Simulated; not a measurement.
# Al₂ (triplet): from Hartree-Fock to the top rungs at distance Al1–Al2 = 3.488 Å, cc-pVTZ, part 2 of 2

Gaussian basis; cc-pVTZ, core rule «outside noble gas», up to 10 orbitals frozen. The steps go on from the part before.

### Step 11. CASSCF and MRCISD+Q, 6 electrons in 8 orbitals

The input, in.yaml:

```yaml
crystal:
  periodic: [false, false, false]
  atoms:
    - {symbol: Al, position_ang: [0.000000, 0.000000, 0.000000]}
    - {symbol: Al, position_ang: [0.000000, 0.000000, 3.488000]}
basis:
  gaussian: {orbitals: cc-pVTZ}
magnetization: {spin_polarized: false, initial_magnetization: 2}
correlation: {method: fic_mrcisd_q, electrons: outside_noble_gas, active_space: {window: {electrons: 6, orbitals: 8}, shells: [{species: Al, l: s, shell: 3}, {species: Al, l: p, shell: 3}]}}
```

Launch:

```console
dft run in.yaml --threads 2 --pin off --events-out ev --progress --plain --max-ram 24576MiB --backend cuda --devices 0, --max-vram 18GiB
```

The log of the run, shortened:

```text
Functional definition: HF
  name "HF"
  cite "Fock, Z. Phys. 61, 126 (1930) doi:10.1007/BF01340294"
  parent pbe
[...]
746 factors; integrals over basis functions are off by at most 1.2e-7 eV
[...]
mean field -13163.91503433 eV, -483.7649546897 hartree, gradient 4.7e-6 eV, S^2 2.000000; 22 other end points of the search recorded, 0 dependent functions left out
reference -13163.91503433 eV, -483.7649546897 hartree; 14, 12 occupied and 54, 56 virtual orbitals, 746 factors
state -13165.49042649 eV, -483.8228492835 hartree
contracted CI cycle   1: correlation 0.00000000 eV, 0.0000000000 hartree, residual 7.51e0 eV
contracted CI cycle   2: correlation -1.74625450 eV, -0.0641736691 hartree, residual 1.86e0 eV
contracted CI cycle   3: correlation -1.84575672 eV, -0.0678303083 hartree, residual 4.89e-1 eV
contracted CI cycle   4: correlation -1.85186390 eV, -0.0680547431 hartree, residual 1.23e-1 eV
contracted CI cycle   5: correlation -1.85225862 eV, -0.0680692488 hartree, residual 3.47e-2 eV
contracted CI cycle   6: correlation -1.85229099 eV, -0.0680704384 hartree, residual 1.04e-2 eV
contracted CI cycle   7: correlation -1.85229370 eV, -0.0680705380 hartree, residual 2.85e-3 eV
contracted CI cycle   8: correlation -1.85229390 eV, -0.0680705453 hartree, residual 8.06e-4 eV
state -13165.49042649 eV, -483.8228492835 hartree; corrected -13167.48858623 eV, -483.8962802998 hartree
Total energy: -13167.48858623 eV, -483.8962802998 hartree
Checks for a lower state left out: starts, orbital_swaps
```

Wall time 10 s (1 × H100 (card shared with other runs) with 2 threads of AMD EPYC 7R13, shared host); peak host memory 0.82 GiB.

From the report: 392 determinants; active occupations 1.93, 1.90, 0.96, 0.96, 0.08, 0.07, 0.05, 0.05.

### Step 12. CASSCF and NEVPT2, 6 electrons in 8 orbitals

The input, in.yaml:

```yaml
crystal:
  periodic: [false, false, false]
  atoms:
    - {symbol: Al, position_ang: [0.000000, 0.000000, 0.000000]}
    - {symbol: Al, position_ang: [0.000000, 0.000000, 3.488000]}
basis:
  gaussian: {orbitals: cc-pVTZ}
magnetization: {spin_polarized: false, initial_magnetization: 2}
correlation: {method: sc_nevpt2, electrons: outside_noble_gas, active_space: {window: {electrons: 6, orbitals: 8}, shells: [{species: Al, l: s, shell: 3}, {species: Al, l: p, shell: 3}]}}
```

Launch:

```console
dft run in.yaml --threads 1 --pin off --events-out ev --progress --plain --max-ram 4096MiB --backend cpu
```

The log of the run, shortened:

```text
Functional definition: HF
  name "HF"
  cite "Fock, Z. Phys. 61, 126 (1930) doi:10.1007/BF01340294"
  parent pbe
[...]
746 factors; integrals over basis functions are off by at most 1.2e-7 eV
[...]
mean field -13163.91503433 eV, -483.7649546897 hartree, gradient 4.7e-6 eV, S^2 2.000000; 22 other end points of the search recorded, 0 dependent functions left out
reference -13163.91503433 eV, -483.7649546897 hartree; 14, 12 occupied and 54, 56 virtual orbitals, 746 factors
state -13165.49042649 eV, -483.8228492835 hartree
state -13165.49042649 eV, -483.8228492835 hartree; corrected -13166.97724281 eV, -483.8774887757 hartree
Total energy: -13166.97724281 eV, -483.8774887757 hartree
Checks for a lower state left out: starts, orbital_swaps
```

It took 7 s on 1 thread of AMD EPYC 7R13, shared host.

From the report: 392 determinants; active occupations 1.93, 1.90, 0.96, 0.96, 0.08, 0.07, 0.05, 0.05.

### Step 13. Full CI

The input, in.yaml:

```yaml
crystal:
  periodic: [false, false, false]
  atoms:
    - {symbol: Al, position_ang: [0.000000, 0.000000, 0.000000]}
    - {symbol: Al, position_ang: [0.000000, 0.000000, 3.488000]}
basis:
  gaussian: {orbitals: cc-pVTZ}
magnetization: {spin_polarized: false, initial_magnetization: 2}
correlation: {method: fci, electrons: outside_noble_gas}
```

Launch:

```console
dft run in.yaml --threads 2 --pin off --events-out ev --progress --plain --max-ram 24576MiB --backend cuda --devices 0, --max-vram 18GiB
```

The log of the run, shortened:

```text
Functional definition: HF
  name "HF"
  cite "Fock, Z. Phys. 61, 126 (1930) doi:10.1007/BF01340294"
  parent pbe
[...]
746 factors; integrals over basis functions are off by at most 1.2e-7 eV
[...]
mean field -13163.91503433 eV, -483.7649546897 hartree, gradient 4.7e-6 eV, S^2 2.000000; 22 other end points of the search recorded, 0 dependent functions left out
[...]
determinant -13163.89820077 eV, -483.7643360678 hartree, with singles and doubles -13167.30670487 eV, -483.8895962828 hartree
determinant -13163.29719348 eV, -483.7422494572 hartree, with singles and doubles -13166.49542938 eV, -483.8597824585 hartree
determinant -13163.20670086 eV, -483.7389239146 hartree, with singles and doubles -13166.77222129 eV, -483.8699543735 hartree
determinant -13163.89820077 eV, -483.7643360678 hartree, with singles and doubles -13167.20656543 eV, -483.8859162263 hartree
determinant -13163.29719348 eV, -483.7422494572 hartree, with singles and doubles -13166.39837058 eV, -483.8562156133 hartree
determinant -13163.20670086 eV, -483.7389239146 hartree, with singles and doubles -13166.67239340 eV, -483.8662857662 hartree
determinant -13163.89820077 eV, -483.7643360678 hartree, with singles and doubles -13167.20600968 eV, -483.8858958030 hartree
determinant -13163.20670086 eV, -483.7389239146 hartree, with singles and doubles -13166.67164718 eV, -483.8662583433 hartree
10 core orbitals not correlated: weight in the atoms' cores, before any rotation towards them, 1.000 or more for the frozen orbitals, at most 0.000 for the correlated occupied ones
reference -13163.89820077 eV, -483.7643360678 hartree; 4, 2 occupied and 54, 56 virtual orbitals, 746 factors
state -13167.47331250 eV, -483.8957190002 hartree
Total energy: -13167.47331250 eV, -483.8957190002 hartree
```

Wall time 1.7 min (1 × H100 (card shared with other runs) with 2 threads of AMD EPYC 7R13, shared host); peak host memory 1.1 GiB.

From the report: 119,011,200 determinants, symmetry B3u.

### Step 14. How many determinants matter

Natural occupations of the FCI state about the gap (report; correlated orbitals 1 to 10): 1.896, 1.867, 0.936, 0.925, 0.093, 0.081, 0.048, 0.044, 0.016, 0.014. The count of effectively unpaired electrons, Σ n²(2 − n)², is 2.16; a single determinant of this spin has 2.

### Step 15. All levels against the top one

The yardstick is full CI for this spin, exact in this basis with these frozen cores. Rows without a time come out of other runs: HF, MP2 and CCSD of CCSD(T), CCSDT of CCSDT(Q), CASSCF and MRCISD of the multireference runs.

Differences are taken before rounding.

```
          method  energy from the lowest ROHF (meV)  from FCI (meV)           time
             ROHF                               0.0         +3558.3               
             UHF                            -162.0         +3396.3          4.1 s
            RMP2                           -2527.6         +1030.7               
            UMP2                           -2507.4         +1050.9               
            CISD                           -3087.9          +470.4          4.8 s
           RCCSD                           -3291.0          +267.3               
           UCCSD                           -3298.2          +260.1               
        RCCSD(T)                           -3480.5           +77.8           18 s
        UCCSD(T)                           -3480.9           +77.4           22 s
         BCCD(T)                           -3480.8           +77.5           20 s
          RCCSDT                           -3542.0           +16.3               
          UCCSDT                           -3543.2           +15.1               
       RCCSDT(Q)                           -3555.3            +3.0     32 s (GPU)
       UCCSDT(Q)                           -3556.2            +2.1     16 s (GPU)
     CASSCF pair                            -387.5         +3170.7               
     NEVPT2 pair                           -2449.5         +1108.8            9 s
     MRCISD pair                           -3090.4          +467.9               
   MRCISD+Q pair                           -3473.6           +84.7     12 s (GPU)
  CASSCF valence                           -1575.4         +1982.9               
  NEVPT2 valence                           -3062.2          +496.1            7 s
  MRCISD valence                           -3427.7          +130.6               
MRCISD+Q valence                           -3573.6           -15.3     10 s (GPU)
             FCI                           -3558.3               0  1.7 min (GPU)
```

Some runs used a GPU and others CPU threads alone; cost is compared among the CPU runs only.

Among the levels timed on like hardware, those that no quicker one beats, quickest first: UHF (4.1 s, +3396.3 meV); CISD (4.8 s, +470.4 meV); RCCSD(T) (18 s, +77.8 meV); BCCD(T) (20 s, +77.5 meV); UCCSD(T) (22 s, +77.4 meV).

### Step 16. Results

The summary covers parts 1 to 2.

| quantity | value |
| --- | --- |
| FCI from the ROHF energy | -3.5583 eV |
| RMP2 from FCI | +1030.7 meV |
| UMP2 from FCI | +1050.9 meV |
| RCCSD from FCI | +267.3 meV |
| RCCSD(T) from FCI | +77.8 meV |
| UCCSD(T) from FCI | +77.4 meV |
| RCCSDT(Q) from FCI | +3.0 meV |
| UCCSDT(Q) from FCI | +2.1 meV |
| NEVPT2 pair from FCI | +1108.8 meV |
| MRCISD+Q pair from FCI | +84.7 meV |
| NEVPT2 valence from FCI | +496.1 meV |
| levels within 1 kcal/mol (43 meV) | RCCSDT, UCCSDT, RCCSDT(Q), UCCSDT(Q), MRCISD+Q valence |
| T1 diagnostic | 0.033 |
| effectively unpaired electrons | 2.16 |

In words: RCCSD(T) lands +77.8 meV from the yardstick (2.2 % of the correlation energy). MRCISD+Q valence falls below full CI: the +Q correction isn't variational, and the cores differ from full CI's. One determinant dominates. Of the multireference levels listed MRCISD+Q valence comes nearest in total energy (-15.3 meV), which doesn't show that its space is the better one. Coupled cluster took another determinant than the lowest Hartree-Fock one. These misses are within one basis, not against nature; the frozen cores of restricted and unrestricted runs differ, which can shift their rows.

Levels on UHF freeze UHF's core orbitals, full CI those of ROHF, so the U rows can settle a little off it for that reason alone.

With open shells the CI space here admits some triples and quadruples, so it is larger than plain CISD.

The ROHF row is the lowest solution found; coupled cluster stands on another one, 0.02 eV higher.

For cost: UCCSD(T) gets within 77.4 meV in 22 s; the quickest level in the cost chart, UHF, takes 4.1 s and misses by 3396.3 meV.
